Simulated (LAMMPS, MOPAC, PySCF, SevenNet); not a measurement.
## Equilibrium lattice constant a of zinc-blende InP: levels of theory against measurement

Reference value: 5.858 Å (measured, static lattice: zero-point anharmonic expansion removed; as tabulated in Mejia-Rodriguez and Trickey (2018), arXiv:1807.09216).

### Question
Put these levels in order of the equilibrium lattice constant a that they give for zinc-blende InP, smallest first: Hartree–Fock (PySCF), PM6 semi-empirical Hartree-Fock (MOPAC), SevenNet-l3i5, Vashishta InP.vashishta (LAMMPS).

### Answer
PM6 semi-empirical Hartree-Fock (MOPAC) (5.599 Å), Vashishta InP.vashishta (5.868 Å), SevenNet-l3i5 (5.955 Å), Hartree–Fock (5.978 Å)

Errors against the reference: Vashishta InP.vashishta +0.17 %, PM6 semi-empirical Hartree-Fock (MOPAC) -4.42 %, SevenNet-l3i5 +1.66 %, Hartree–Fock +2.05 %.

A ± on a computed value is a rough bar: the spread of its extrapolation, a floor set from checks against published values, or a statistical error. PM6 semi-empirical Hartree-Fock (MOPAC): the method was fitted mainly to molecules. PM6 semi-empirical Hartree-Fock (MOPAC): the run uses a supercell at the zone centre in place of a k mesh.

Empirical potentials (Vashishta InP.vashishta) are fitted to chosen data: where that held the value shown, agreement is built in, and what lay outside the fit can be far off. Machine-learned potentials (SevenNet-l3i5) are trained on DFT data: a solid inside that data is no test of them.

Differences are worked out from the printed values.
